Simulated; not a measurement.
Species: C₃H₇, charge 0, doublet. C3H7 (SMILES C[CH]C, doublet).
B3LYP-D3(BJ)/def2-TZVP minimum from the program:
```
C
H 1 1.0826
C 1 1.4853 2 119.07
H 3 1.0908 1 112.14 2 22.05
H 3 1.0961 4 108.14 1 -123.29
H 3 1.1017 4 107.08 5 -113.68
C 1 1.4853 2 119.07 3 -167.94
H 7 1.0908 1 112.14 2 -22.05
H 7 1.0961 8 108.14 1 123.29
H 7 1.1017 8 107.08 9 113.68
```
Charge 0, spin multiplicity 2.

Property: enthalpy of formation at 298 K (by atomisation, with harmonic B3LYP-D3(BJ) thermal terms and the atoms' measured values of the G2/97 table; no spin-orbit terms), in kcal/mol. UHF or UKS for unpaired electrons; spin-orbit terms are left out. Cores are frozen in correlated methods. Rows without X2C or -DK are non-relativistic. CBS(X,Y): correlation extrapolated as X^-3, Hartree-Fock from the larger set. A bracket is a step between two methods taken in the basis named. The functionals are non-relativistic, so their misses hold any scalar relativity. '+ core + X2C': CCSD(T) terms for core correlation (cc-pwCVTZ) and scalar relativity (cc-pVTZ-DK). Where a partner has so few electrons that a lower coupled-cluster level is exact, that level stands in.

Measured: 21.5 kcal/mol, 90.0 kJ/mol (G2/97 table in ASE (Curtiss et al.)); atomic spin-orbit terms, which the calculations lack, would raise the computed values.

| level | program | enthalpy of formation at 298 K (kcal/mol) | error against that value |
|---|---|---|---|
| HF/cc-pVQZ | unnamed code | 227.6 | 206.1 |
| PBE/def2-TZVPD | unnamed code | 8.7 | -12.8 |
| r2SCANh/def2-TZVPD | unnamed code | 19.4 | -2.1 |
| CCSD/aug-cc-pVDZ | unnamed code | 82.2 | 60.7 |
| CCSDT(Q)/cc-pVDZ | unnamed code | 80.2 | 58.7 |
| CCSD(T)/CBS(cc-pVTZ,cc-pVQZ) + [CCSDT(Q) - CCSD(T)]/cc-pVDZ + core + X2C | unnamed code | 20.1 | -1.4 |
